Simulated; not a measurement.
**BNH3 (quartet): trial inputs and their diagnosis at distance B1–H4 along a hydrogen transfer = 1.110 Å**

1 input is run for BNH3 (quartet) as typed; the log has to tell whether the result can be used and what must change.

Program: an electronic-structure code, Gaussian basis. Level of theory: the settings change from run to run. These are calculated values, not measurements.

## (1) The geometry

The geometry derives from fragments relaxed apart (PBE0/def2-TZVP) and kept rigid, so it is no stationary point. A hydrogen atom is moved between rigid fragments.

5 atoms, charge 0, spin multiplicity 4.

Atoms are counted from 1 here; the program's logs count them from 0.

Bond lengths: B1–H2 1.193 Å, B1–H3 1.193 Å, B1–H4 1.110 Å. Angles: H2–B1–H3 120.0°, H2–B1–H4 120.0°, H3–B1–H4 120.0°.

## (2) Attempt 1

Input file in.yaml:

```yaml
crystal:
  periodic: [false, false, false]
  atoms:
    - {symbol: B, position_ang: [-1.421720, 0.000000, 0.000000]}
    - {symbol: H, position_ang: [-2.018453, 1.033571, 0.000000]}
    - {symbol: H, position_ang: [-2.018453, -1.033571, 0.000000]}
    - {symbol: H, position_ang: [-0.311720, 0.000000, 0.000000]}
    - {symbol: N, position_ang: [1.410280, 0.000000, 0.000000]}
basis:
  gaussian: {orbitals: STO-3G}
magnetization: {spin_polarized: false, initial_magnetization: 3}
hamiltonian: {pseudopotentials: {relativity: scalar}}
correlation: {method: mp2, frozen_orbitals: {B: 20}}
```

Launch:

```console
> dft run in.yaml --threads 1 --pin off --events-out ev --progress --plain --max-ram 2393MiB
```

What it wrote:

```text
Functional definition: HF
  name "HF"
  cite "Fock, Z. Phys. 61, 126 (1930) doi:10.1007/BF01340294"
  parent pbe
  exchange = exact_x
  correlation = 0
Error: "frozen_orbitals" has no count for H
```

It took 0.03 s on 1 thread of Arm Neoverse V1, shared host.

What is wrong: The run was refused. The frozen-orbital counts are incomplete or too large. Cure: leave frozen_orbitals out, or give each element a count that its core has.

## (3) Summary

```csv
attempt,level,ended,cause,time
1,MP2 on ROHF/STO-3G,refused,the frozen-orbital counts are incomplete or too large,0.03 s
```

1 refused.
